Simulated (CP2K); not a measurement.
# [NH4]+ (ammonium), step by step

Wanted: energy and gradient (singlet [NH4]+, PBE0/6-31G*), then energy and gradient (doublet [NH4]2+, UPBE0/6-31G*), then energy and gradient (singlet [NH4]+, PBE0/6-31G*), then energy and forces (doublet [NH4]2+, UPBE0/6-31G*), then energy and forces (singlet [NH4]+, PBE0/6-31G*), then energy and forces (doublet [NH4]2+, UPBE0/6-31G*) of H4N. The setting varied is the lmaxn0. 

The results are computed with CP2K 2026.2.

4 further runs of the same task are left out: 1 that didn't finish, 3 set aside as unsound or not needed.

**What is known from experiment.**

The rotational data for the gas-phase ion belong to the deuterated isotopologue $\mathrm{NH_3D^+}$, a prolate symmetric top. Its ground-state constant is $B_0 = 131412.1315 \pm 0.013$ MHz ($1\sigma$), from millimetre-wave action spectroscopy of ions in a 4 K trap, fitted together with earlier ro-vibrational data [2]. The $J_K = 1_0$–$0_0$ frequency, equal to $2B_0 - 4D_J$, is $262817 \pm 6$ MHz ($3\sigma$), derived from infrared laser spectra, in a discharge, of the isotopologue's $\nu_4$ band, which is an N–H stretch and not the bend that carries this label in $\mathrm{NH_4^+}$ [1]. Zero-point motion places $B_0$ slightly below the equilibrium constant.

The vibrational values come from infrared spectra of ions in ices. The $\nu_4$ bend lies near 1450 cm$^{-1}$ in unphotolysed HNCO/NH$_3$ ice warmed to 120 K [4], near 1475 cm$^{-1}$ in photolysed H$_2$O/CO$_2$/NH$_3$/O$_2$ ices at 160 K [4], and near 1490 cm$^{-1}$ in ion-irradiated H$_2$O:NH$_3$:CO ice at 13 K [3]. Differences in matrix, counterion and temperature may explain the spread. A broad feature at 3000 cm$^{-1}$ in the HNCO/NH$_3$ ice is assigned to $\nu_1$, following earlier literature, and blends with overtones and combinations [4]. That stretch is infrared-inactive in the free tetrahedral ion, so the feature is a doubtful measure of its frequency.

Sources

[1] "Improved determination of the 1(0)-0(0) rotational frequency of NH3D+ from the high resolution spectrum of the v4 infrared band" (2013, arXiv:1306.3792)
[2] "Laboratory rotational ground state transitions of NH$_3$D$^+$ and CF$^+$" (2016, arXiv:1607.02369)
[3] "Radiolysis of ammonia-containing ices by energetic, heavy and highly charged ions inside dense astrophysical environments" (2009, arXiv:0910.3595)
[4] "Origin of the 6.85 micron band near young stellar objects: The ammonium ion (NH4+) revisited" (2002, arXiv:astro-ph/0212230)

The runs below aren't set against these values.

## 1. The system as given

The species is [NH4]+ (5 atoms), meant as a singlet with charge +1. SMILES: `[NH4+]`. The shape is that of a GFN2-xTB optimisation.

Bond lengths: N1–H2 1.030 Å, N1–H3 1.029 Å, N1–H4 1.030 Å, N1–H5 1.030 Å. Angles: H2–N1–H3 109.5°, H2–N1–H4 109.4°, H2–N1–H5 109.5°, H3–N1–H4 109.5°, H3–N1–H5 109.4°, H4–N1–H5 109.5°.

## 2. Energy and forces at PBE0/6-31G(d) (spherical functions, lmaxn0 2) (run 1)

mol.inp

```
&GLOBAL
  PROJECT_NAME mol
  RUN_TYPE ENERGY_FORCE
  PRINT_LEVEL MEDIUM
&END

&FORCE_EVAL
  METHOD Quickstep
  &DFT
    BASIS_SET_FILE_NAME ./6_31gs.basis
    POTENTIAL_FILE_NAME POTENTIAL
    CHARGE 1
    &QS
      METHOD GAPW
      EPS_DEFAULT 1.0E-10
      LMAXN0 2
    &END
    &MGRID
      CUTOFF 280
      REL_CUTOFF 50
      NGRIDS 4
    &END
    # isolated system
    &POISSON
      PERIODIC NONE
      POISSON_SOLVER WAVELET
    &END
    &SCF
      SCF_GUESS ATOMIC
      EPS_SCF 1.0E-06
      MAX_SCF 150
      ADDED_MOS 5
      &DIAGONALIZATION
        ALGORITHM STANDARD
      &END
      &MIXING
        METHOD DIRECT_P_MIXING
        ALPHA 0.4
      &END
    &END
    &XC
      &XC_FUNCTIONAL
        &HYB_GGA_XC_PBEH
        &END
      &END
      &HF
        FRACTION 0.25
        &SCREENING
          EPS_SCHWARZ 1.0E-09
        &END
        &MEMORY
          MAX_MEMORY 1750
        &END
      &END
    &END
    &PRINT
      &MOMENTS
        PERIODIC F
        REFERENCE COM
        MAX_MOMENT 1
      &END
      &MO ON
        ENERGIES T
        OCCUPATION_NUMBERS T
        NDIGITS 6
        &EACH
          QS_SCF 0
        &END
        ADD_LAST NUMERIC
      &END
      &HIRSHFELD OFF
      &END
    &END
  &END
  # atoms, cell and kinds
  &SUBSYS
    &CELL
      ABC 8.6 8.6 8.6
      PERIODIC NONE
    &END
    &COORD
      N      0.000080     0.000050    -0.000010
      H      0.455870    -0.450720     0.805650
      H     -0.977900     0.217540     0.236550
      H      0.024080    -0.637350    -0.808220
      H      0.497880     0.870480    -0.233970
    &END
    &TOPOLOGY
      &CENTER_COORDINATES
      &END
    &END
    &KIND N
      BASIS_SET 6-31Gs
      POTENTIAL ALL
    &END
    &KIND H
      BASIS_SET 6-31Gs
      POTENTIAL ALL
    &END
  &END
  # extra output
  &PRINT
    &FORCES ON
    &END
  &END
&END
```

Launch:

```bash
$ OMP_NUM_THREADS=2 cp2k.psmp -i mol.inp > mol.out 2>&1
```

Log:

```text
CP2K| version string:                                       CP2K version 2026.2
[...]
 GLOBAL| Method name                                                        CP2K
[...]
 GLOBAL| Run type                                                   ENERGY_FORCE
[...]
 DFT| Spin restricted Kohn-Sham (RKS) calculation                            RKS
 DFT| Multiplicity                                                             1
[...]
 DFT| Charge                                                                   1
[...]
 FUNCTIONAL| HYB_GGA_XC_PBEH:
[...]
 QS| Method:                                                                GAPW
[...]
 QS| Density cutoff [a.u.]:                                                140.0
[...]
 QS| Relative density cutoff [a.u.]:                                        25.0
[...]
                             - Atoms:                                          5
[...]
                             - Spherical basis functions:                     22
[...]
 Number of electrons:                                                         10
[...]
     1 P_Mix/Diag. 0.40E+00    0.8     0.58018187       -53.6743918198 -5.37E+01
[...]
    10 DIIS/Diag.  0.18E-06    0.4     0.00000019       -56.8216527122 -1.19E-10
  *** SCF run converged in    10 steps ***
[...]
  Overlap energy of the core charge distribution:               0.00000045180618
  Self energy of the core charge distribution:                -53.44147257866216
  Core Hamiltonian energy:                                     -5.50700910896571
  Hartree energy:                                              18.73194053360718
  Exchange-correlation energy:                                 -2.85695512339993
  Hartree-Fock Exchange energy:                                -1.93780894960759
[...]
  Dipole moment [Debye]
    X= -0.3976599E-03 Y= -0.2620820E-03 Z=  0.3315081E-04  Total=      0.0004774
 ENERGY| Total FORCE_EVAL ( QS ) energy [hartree]            -56.821652712170525
 FORCES| Atomic forces [hartree/bohr]
 FORCES|   Atom     x               y               z               |f|
 FORCES|      1  7.47646561E-05 -7.70988567E-05 -3.12142075E-05   1.11840575E-04
 FORCES|      2 -4.60548948E-04  5.48327435E-04 -8.50997351E-04   1.11218919E-03
 FORCES|      3  9.24816420E-04 -2.36555720E-04 -2.25245905E-04   9.80805658E-04
 FORCES|      4 -2.66024975E-05  7.39803405E-04  8.43968951E-04   1.12263100E-03
 FORCES|      5 -5.08922911E-04 -1.03778074E-03  2.68031671E-04   1.18652112E-03
 FORCES| Sum     3.50671997E-06 -6.33044734E-05  4.54315781E-06
 FORCES| Total atomic force                                       6.35640914E-05
[...]
```

It took 5.4 s on 2 threads of Arm Neoverse V1, shared host; peak memory 0.54 GiB.

## 3. Doublet [NH4]2+: energy and gradient at UPBE0/6-31G(d) (spherical functions, lmaxn0 2) (run 2)

qs.inp

```
&FORCE_EVAL
    METHOD Quickstep
    &DFT
        BASIS_SET_FILE_NAME ./6_31gs.basis
        POTENTIAL_FILE_NAME POTENTIAL
        CHARGE 2
        MULTIPLICITY 2
        UNRESTRICTED_KOHN_SHAM T
        &QS
            METHOD GAPW
            EPS_DEFAULT 1.0E-10
            LMAXN0 2
        &END QS
        # real-space grids
        &MGRID
            CUTOFF 280
            REL_CUTOFF 50
            NGRIDS 4
        &END MGRID
        &POISSON
            PERIODIC NONE
            POISSON_SOLVER WAVELET
        &END POISSON
        &SCF
            SCF_GUESS ATOMIC
            EPS_SCF 1.0E-06
            MAX_SCF 50
            &OT ON
                MINIMIZER DIIS
                PRECONDITIONER FULL_ALL
            &END OT
            &OUTER_SCF
                EPS_SCF 1.0E-06
                MAX_SCF 8
            &END OUTER_SCF
        &END SCF
        &XC
            &XC_FUNCTIONAL
                &HYB_GGA_XC_PBEH
                &END HYB_GGA_XC_PBEH
            &END XC_FUNCTIONAL
            &HF
                FRACTION 0.25
                &SCREENING
                    EPS_SCHWARZ 1.0E-09
                    SCREEN_ON_INITIAL_P F
                &END SCREENING
                &INTERACTION_POTENTIAL
                    POTENTIAL_TYPE COULOMB
                &END INTERACTION_POTENTIAL
                &MEMORY
                    MAX_MEMORY 1750
                &END MEMORY
            &END HF
        &END XC
        &PRINT
            &MOMENTS
                PERIODIC F
                REFERENCE COM
                MAX_MOMENT 1
            &END MOMENTS
            &MO_CUBES
                NLUMO 1
                NHOMO -1
                WRITE_CUBE F
            &END MO_CUBES
            &HIRSHFELD OFF
            &END HIRSHFELD
        &END PRINT
    &END DFT
    &SUBSYS
        # vacuum box
        &CELL
            ABC [angstrom] 8.6 8.6 8.6
            PERIODIC NONE
        &END CELL
        &COORD
            N      0.000080     0.000050    -0.000010
            H      0.455870    -0.450720     0.805650
            H     -0.977900     0.217540     0.236550
            H      0.024080    -0.637350    -0.808220
            H      0.497880     0.870480    -0.233970
        &END COORD
        &TOPOLOGY
            &CENTER_COORDINATES
            &END CENTER_COORDINATES
        &END TOPOLOGY
        &KIND N
            BASIS_SET 6-31Gs
            POTENTIAL ALL
        &END KIND
        &KIND H
            BASIS_SET 6-31Gs
            POTENTIAL ALL
        &END KIND
    &END SUBSYS
    &PRINT
        &FORCES ON
        &END FORCES
    &END PRINT
&END FORCE_EVAL

&GLOBAL
    PROJECT qs
    RUN_TYPE ENERGY_FORCE
    PRINT_LEVEL MEDIUM
&END GLOBAL
```

Launch:

```bash
$ OMP_NUM_THREADS=2 cp2k.psmp -i qs.inp -o qs.out
```

Log:

```text
CP2K| version string:                                       CP2K version 2026.2
[...]
 GLOBAL| Method name                                                        CP2K
[...]
 GLOBAL| Run type                                                   ENERGY_FORCE
[...]
 DFT| Spin unrestricted (spin-polarized) Kohn-Sham calculation               UKS
 DFT| Multiplicity                                                             2
[...]
 DFT| Charge                                                                   2
[...]
 FUNCTIONAL| HYB_GGA_XC_PBEH:
[...]
 QS| Method:                                                                GAPW
[...]
 QS| Density cutoff [a.u.]:                                                140.0
[...]
 QS| Relative density cutoff [a.u.]:                                        25.0
[...]
                             - Atoms:                                          5
[...]
                             - Spherical basis functions:                     22
[...]
 Number of electrons:                                                          5
[...]
     1 OT DIIS     0.15E+00    1.0     0.27685802       -52.7929883851 -5.28E+01
[...]
    13 OT DIIS     0.15E+00    0.6     0.00000092       -55.8462942814  4.09E-10
  *** SCF run converged in    13 steps ***
[...]
  Overlap energy of the core charge distribution:               0.00000045180618
  Self energy of the core charge distribution:                -53.44147257866216
  Core Hamiltonian energy:                                     -5.87812913755249
  Hartree energy:                                              19.68559790875646
  Exchange-correlation energy:                                 -2.56159338200974
  Hartree-Fock Exchange energy:                                -1.84973732907414
[...]
  Dipole moment [Debye]
    X=  0.2997845E-02 Y= -0.1092046E-02 Z=  0.1100606E-02  Total=      0.0033751
[...]
 HOMO - LUMO gap [eV] :    3.952538
 ENERGY| Total FORCE_EVAL ( QS ) energy [hartree]            -55.846294279955188
 FORCES| Atomic forces [hartree/bohr]
 FORCES|   Atom     x               y               z               |f|
 FORCES|      1 -9.52759027E-04  2.14712699E-04 -4.88071390E-04   1.09181729E-03
 FORCES|      2  8.27282714E-02 -3.77362538E-02  3.09524524E-02   9.60523089E-02
 FORCES|      3 -8.04445377E-02  3.82807910E-02 -3.40006359E-02   9.53561002E-02
 FORCES|      4 -2.76246915E-02 -8.60803837E-02 -3.08707786E-02   9.55298959E-02
 FORCES|      5  2.63115749E-02  8.52712048E-02  3.44372886E-02   9.56525179E-02
 FORCES| Sum     1.78580803E-05 -4.99290463E-05  3.02551599E-05
 FORCES| Total atomic force                                       6.10507608E-05
[...]
```

Wall time 65 s (2 threads of Arm Neoverse V1, shared host); peak memory 0.62 GiB.

Run 3 isn't shown in full; the table further down has it.

[end of part 1 of 2]
